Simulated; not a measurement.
**The sulfur atom (triplet): wave-function methods side by side, def2-TZVP**

Aim: climb from Hartree-Fock through coupled cluster and multireference methods for the sulfur atom (triplet) at one geometry and basis, and see what each rung misses.

The runs use an electronic-structure code, Gaussian basis; def2-TZVP, core rule «outside noble gas», up to 5 orbitals frozen.

To be run: UHF; CCSD(T) on ROHF; CCSD(T) on UHF; BCCD(T) on ROHF; CISD; CCSDT(Q) on ROHF; CCSDT(Q) on UHF; CASSCF and MRCISD+Q, 6 electrons in 4 orbitals; CASSCF and MRCISD+Q(relaxed), 6 electrons in 4 orbitals; CASSCF and NEVPT4(SD), 6 electrons in 4 orbitals; CASSCF and NEVPT2, 6 electrons in 4 orbitals.

## Step 1: The atom

A free atom, in its lowest state of this spin that the program finds.

1 atom, charge 0, spin multiplicity 3.

In the tables R marks a restricted open-shell determinant and U an unrestricted one; 'valence' is the active space of 6 electrons in 4 orbitals; energies count from the table's Hartree-Fock row.

## Step 2: UHF

File in.yaml:

```yaml
crystal:
  periodic: [false, false, false]
  atoms:
    - {symbol: S, position_ang: [0.000000, 0.000000, 0.000000]}
basis:
  gaussian: {orbitals: def2-TZVP}
magnetization: {spin_polarized: true, initial_magnetization: 2}
hamiltonian: {xc: hf}
output: {orbitals: {seedname: orbitals}}
```

Command:

```
$ dft run in.yaml --threads 1 --pin off --events-out ev --progress --plain --max-ram 2393MiB
```

The program printed:

```text
Functional definition: HF
  name "HF"
  cite "Fock, Z. Phys. 61, 126 (1930) doi:10.1007/BF01340294"
  parent pbe
  exchange = exact_x
  correlation = 0
322 factors; their error is unknown
mean field evaluation 1: about -10816.1892 eV, gradient 5.5e0 eV
mean field evaluation 2: about -10816.4085 eV, gradient 2.1e0 eV
mean field evaluation 4: about -10816.4559 eV, gradient 2.2e-1 eV
mean field evaluation 8: about -10816.5791 eV, gradient 1.7e-4 eV
mean field evaluation 16: about -10816.5781 eV, gradient 1.3e-1 eV
mean field evaluation 32: about -10816.5777 eV, gradient 2.2e-1 eV
mean field -10816.57913742 eV, -397.5019515595 hartree, gradient 1.2e-5 eV, S^2 2.011968; 0 other end points of the search recorded, 0 dependent functions left out
reference -10816.57913742 eV, -397.5019515595 hartree; 9, 7 occupied and 28, 30 virtual orbitals, 322 factors
Total energy: -10816.57913742 eV, -397.5019515595 hartree
```

Wall time 0.12 s (1 thread of Arm Neoverse V2, shared host).

From the report: ⟨S²⟩ of the determinant 2.012 (pure triplet: 2.00).

## Step 3: CCSD(T) on ROHF

File in.yaml:

```yaml
crystal:
  periodic: [false, false, false]
  atoms:
    - {symbol: S, position_ang: [0.000000, 0.000000, 0.000000]}
basis:
  gaussian: {orbitals: def2-TZVP}
magnetization: {spin_polarized: false, initial_magnetization: 2}
correlation: {method: ccsd_t, electrons: outside_noble_gas}
```

The command is unchanged.

The program printed:

```text
Functional definition: HF
  name "HF"
  cite "Fock, Z. Phys. 61, 126 (1930) doi:10.1007/BF01340294"
  parent pbe
  exchange = exact_x
  correlation = 0
213 factors; integrals over basis functions are off by at most 1.7e-4 eV
mean field evaluation 1: about -10816.2282 eV, gradient 5.6e0 eV
mean field evaluation 2: about -10816.2282 eV, gradient 5.6e0 eV
mean field evaluation 4: about -10816.4236 eV, gradient 3.7e-1 eV
mean field evaluation 8: about -10816.4238 eV, gradient 1.1e-3 eV
mean field evaluation 16: about -10816.4235 eV, gradient 3.6e-1 eV
mean field evaluation 32: about -10816.4238 eV, gradient 1.3e-6 eV
mean field evaluation 64: about -10816.4238 eV, gradient 3.7e-1 eV
mean field -10816.42384889 eV, -397.4962448111 hartree, gradient 2.6e-6 eV, S^2 2.000000; 4 other end points of the search recorded, 0 dependent functions left out
5 core orbitals not correlated: weight in the atoms' cores, before any rotation towards them, 1.000 or more for the frozen orbitals, at most 0.000 for the correlated occupied ones
reference -10816.42384889 eV, -397.4962448111 hartree; 4, 2 occupied and 28, 30 virtual orbitals, 213 factors
second order -3.20058331 eV of doubles, -0.09496671 eV of singles
cycle   1  -3.76882597 eV  change   -4.7e-1 eV  update   4.3e-2
cycle   2  -3.89868527 eV  change   -1.3e-1 eV  update   1.3e-2
cycle   3  -3.90535145 eV  change   -6.7e-3 eV  update   2.8e-3
cycle   4  -3.90514326 eV  change    2.1e-4 eV  update   5.1e-4
cycle   5  -3.90508463 eV  change    5.9e-5 eV  update   1.2e-4
cycle   6  -3.90512107 eV  change   -3.6e-5 eV  update   3.9e-5
cycle   7  -3.90511942 eV  change    1.7e-6 eV  update   1.0e-5
cycle   8  -3.90511774 eV  change    1.7e-6 eV  update   2.3e-6
perturbative correction -0.13210602 eV, -0.0048548069 hartree
Total energy: -10820.46107265 eV, -397.6446100480 hartree
```

It took 0.42 s on 1 thread of Arm Neoverse V2, shared host.

From the report: correlation -4.0372 eV; T1 0.015; largest double amplitude 0.06.

## Step 4: CCSD(T) on UHF

File in.yaml:

```yaml
crystal:
  periodic: [false, false, false]
  atoms:
    - {symbol: S, position_ang: [0.000000, 0.000000, 0.000000]}
basis:
  gaussian: {orbitals: def2-TZVP}
magnetization: {spin_polarized: true, initial_magnetization: 2}
correlation: {method: ccsd_t, electrons: outside_noble_gas}
```

The command is unchanged.

The program printed:

```text
Functional definition: HF
  name "HF"
  cite "Fock, Z. Phys. 61, 126 (1930) doi:10.1007/BF01340294"
  parent pbe
  exchange = exact_x
  correlation = 0
213 factors; integrals over basis functions are off by at most 1.7e-4 eV
mean field evaluation 1: about -10816.3116 eV, gradient 5.5e0 eV
mean field evaluation 2: about -10816.3119 eV, gradient 5.5e0 eV
mean field evaluation 4: about -10816.5740 eV, gradient 6.5e-1 eV
mean field evaluation 8: about -10816.5792 eV, gradient 1.3e-3 eV
mean field evaluation 16: about -10816.5792 eV, gradient 6.1e-2 eV
mean field evaluation 32: about -10816.5792 eV, gradient 1.8e-6 eV
mean field evaluation 64: about -10816.5792 eV, gradient 1.6e-2 eV
mean field -10816.57923209 eV, -397.5019550388 hartree, gradient 7.1e-6 eV, S^2 2.011968; 4 other end points of the search recorded, 0 dependent functions left out
5 core orbitals not correlated: weight in the atoms' cores, before any rotation towards them, 1.000 or more for the frozen orbitals, at most 0.000 for the correlated occupied ones
reference -10816.57923209 eV, -397.5019550388 hartree; 4, 2 occupied and 28, 30 virtual orbitals, 213 factors
second order -3.10661537 eV of doubles, -0.00000000 eV of singles
cycle   1  -3.59667693 eV  change   -4.9e-1 eV  update   4.6e-2
cycle   2  -3.75029411 eV  change   -1.5e-1 eV  update   1.6e-2
cycle   3  -3.75828890 eV  change   -8.0e-3 eV  update   3.3e-3
cycle   4  -3.75831810 eV  change   -2.9e-5 eV  update   4.9e-4
cycle   5  -3.75818946 eV  change    1.3e-4 eV  update   1.1e-4
cycle   6  -3.75824801 eV  change   -5.9e-5 eV  update   3.2e-5
cycle   7  -3.75824377 eV  change    4.2e-6 eV  update   9.1e-6
cycle   8  -3.75824163 eV  change    2.1e-6 eV  update   2.4e-6
perturbative correction -0.12676990 eV, -0.0046587080 hartree
Total energy: -10820.46424363 eV, -397.6447265792 hartree
```

Wall time 0.39 s (1 thread of Arm Neoverse V2, shared host).

From the report: ⟨S²⟩ of the determinant 2.012 (pure triplet: 2.00); correlation -3.8850 eV; T1 0.010; largest double amplitude 0.06.

## Step 5: BCCD(T) on ROHF

File in.yaml:

```yaml
crystal:
  periodic: [false, false, false]
  atoms:
    - {symbol: S, position_ang: [0.000000, 0.000000, 0.000000]}
basis:
  gaussian: {orbitals: def2-TZVP}
magnetization: {spin_polarized: false, initial_magnetization: 2}
correlation: {method: bccd_t, electrons: outside_noble_gas}
```

Launched as before.

The program printed:

```text
Functional definition: HF
  name "HF"
  cite "Fock, Z. Phys. 61, 126 (1930) doi:10.1007/BF01340294"
  parent pbe
  exchange = exact_x
  correlation = 0
213 factors; integrals over basis functions are off by at most 1.7e-4 eV
mean field evaluation 1: about -10816.2282 eV, gradient 5.6e0 eV
mean field evaluation 2: about -10816.2282 eV, gradient 5.6e0 eV
mean field evaluation 4: about -10816.4236 eV, gradient 3.7e-1 eV
mean field evaluation 8: about -10816.4238 eV, gradient 1.1e-3 eV
mean field evaluation 16: about -10816.4235 eV, gradient 3.6e-1 eV
mean field evaluation 32: about -10816.4238 eV, gradient 1.3e-6 eV
mean field evaluation 64: about -10816.4238 eV, gradient 3.7e-1 eV
mean field -10816.42384889 eV, -397.4962448111 hartree, gradient 2.6e-6 eV, S^2 2.000000; 4 other end points of the search recorded, 0 dependent functions left out
5 core orbitals not correlated: weight in the atoms' cores, before any rotation towards them, 1.000 or more for the frozen orbitals, at most 0.000 for the correlated occupied ones
reference -10816.42384889 eV, -397.4962448111 hartree; 4, 2 occupied and 28, 30 virtual orbitals, 213 factors
second order -3.20058331 eV of doubles, -0.09496671 eV of singles
cycle   1  -3.77373080 eV  change   -4.8e-1 eV  update   4.3e-2
cycle   2  -3.89977947 eV  change   -1.3e-1 eV  update   1.3e-2
cycle   3  -3.90746658 eV  change   -7.7e-3 eV  update   2.9e-3
cycle   4  -3.90749666 eV  change   -3.0e-5 eV  update   5.6e-4
cycle   5  -3.90744027 eV  change    5.6e-5 eV  update   1.4e-4
cycle   6  -3.90745515 eV  change   -1.5e-5 eV  update   4.6e-5
cycle   7  -3.90746067 eV  change   -5.5e-6 eV  update   1.2e-5
cycle   8  -3.90745678 eV  change    3.9e-6 eV  update   2.7e-6
perturbative correction -0.12977287 eV, -0.0047690651 hartree
Total energy: -10820.46107854 eV, -397.6446102645 hartree
```

Wall time 0.54 s (1 thread of Arm Neoverse V2, shared host).

From the report: correlation -4.0372 eV; largest double amplitude 0.06.

## Step 6: CISD

in.yaml, as its differences from that of step 5:

```diff
@@ -7,2 +7,2 @@
 magnetization: {spin_polarized: false, initial_magnetization: 2}
-correlation: {method: bccd_t, electrons: outside_noble_gas}
+correlation: {active_space: {ras: {orbitals: [2, 2, 28], electrons: 6, max_holes: 2, max_particles: 2}, fixed_orbitals: true}}
```

Same command.

The program printed:

```text
Functional definition: HF
  name "HF"
  cite "Fock, Z. Phys. 61, 126 (1930) doi:10.1007/BF01340294"
  parent pbe
  exchange = exact_x
  correlation = 0
213 factors; integrals over basis functions are off by at most 1.7e-4 eV
mean field evaluation 1: about -10816.2282 eV, gradient 5.6e0 eV
mean field evaluation 2: about -10816.2282 eV, gradient 5.6e0 eV
mean field evaluation 4: about -10816.4236 eV, gradient 3.7e-1 eV
mean field evaluation 8: about -10816.4238 eV, gradient 1.1e-3 eV
mean field evaluation 16: about -10816.4238 eV, gradient 1.9e-4 eV
mean field evaluation 32: about -10816.4238 eV, gradient 2.6e-3 eV
mean field -10816.42384889 eV, -397.4962448111 hartree, gradient 2.6e-6 eV, S^2 2.000000; 3 other end points of the search recorded, 0 dependent functions left out
reference -10816.42384889 eV, -397.4962448111 hartree; 9, 7 occupied and 28, 30 virtual orbitals, 213 factors
state -10820.24270661 eV, -397.6365852441 hartree
Total energy: -10820.24270661 eV, -397.6365852441 hartree
```

Wall time 1.1 s (1 thread of Arm Neoverse V2, shared host).

From the report: 3,960 determinants.

## Step 7: CCSDT(Q) on ROHF

File in.yaml:

```yaml
crystal:
  periodic: [false, false, false]
  atoms:
    - {symbol: S, position_ang: [0.000000, 0.000000, 0.000000]}
basis:
  gaussian: {orbitals: def2-TZVP}
magnetization: {spin_polarized: false, initial_magnetization: 2}
correlation: {method: ccsdt_q, electrons: outside_noble_gas}
```

Launched as before.

The program printed:

```text
Functional definition: HF
  name "HF"
  cite "Fock, Z. Phys. 61, 126 (1930) doi:10.1007/BF01340294"
  parent pbe
  exchange = exact_x
  correlation = 0
333 factors; integrals over basis functions are off by at most 4.1e-8 eV
mean field evaluation 1: about -10816.2282 eV, gradient 5.6e0 eV
mean field evaluation 2: about -10816.2282 eV, gradient 5.6e0 eV
mean field evaluation 4: about -10816.4237 eV, gradient 3.7e-1 eV
mean field evaluation 8: about -10816.4238 eV, gradient 1.1e-3 eV
mean field evaluation 16: about -10816.4235 eV, gradient 3.6e-1 eV
mean field evaluation 32: about -10816.4238 eV, gradient 1.3e-6 eV
mean field evaluation 64: about -10816.4238 eV, gradient 3.7e-1 eV
mean field -10816.42384896 eV, -397.4962448138 hartree, gradient 2.5e-6 eV, S^2 2.000000; 4 other end points of the search recorded, 0 dependent functions left out
5 core orbitals not correlated: weight in the atoms' cores, before any rotation towards them, 1.000 or more for the frozen orbitals, at most 0.000 for the correlated occupied ones
reference -10816.42384896 eV, -397.4962448138 hartree; 4, 2 occupied and 28, 30 virtual orbitals, 333 factors
second order -3.20059705 eV of doubles, -0.09496684 eV of singles
cycle   1  -3.76883474 eV  change   -4.7e-1 eV  update   5.1e-2
cycle   2  -4.06667603 eV  change   -3.0e-1 eV  update   2.0e-2
cycle   3  -4.05565261 eV  change    1.1e-2 eV  update   3.9e-3
cycle   4  -4.05989143 eV  change   -4.2e-3 eV  update   1.9e-3
cycle   5  -4.05839045 eV  change    1.5e-3 eV  update   4.0e-4
cycle   6  -4.05861683 eV  change   -2.3e-4 eV  update   1.3e-4
cycle   7  -4.05879758 eV  change   -1.8e-4 eV  update   3.9e-5
cycle   8  -4.05873909 eV  change    5.8e-5 eV  update   1.3e-5
cycle   9  -4.05874337 eV  change   -4.3e-6 eV  update   3.0e-6
cycle  10  -4.05874431 eV  change   -9.4e-7 eV  update   8.8e-7
cycle  11  -4.05874405 eV  change    2.6e-7 eV  update   2.9e-7
perturbative correction -0.00367922 eV, -0.0001352089 hartree
Total energy: -10820.48627223 eV, -397.6455361152 hartree
```

Wall time 2.8 s (1 thread of Arm Neoverse V2, shared host).

From the report: correlation -4.0624 eV; T1 0.015; largest double amplitude 0.06.

(Part 1 of 2 ends here.)
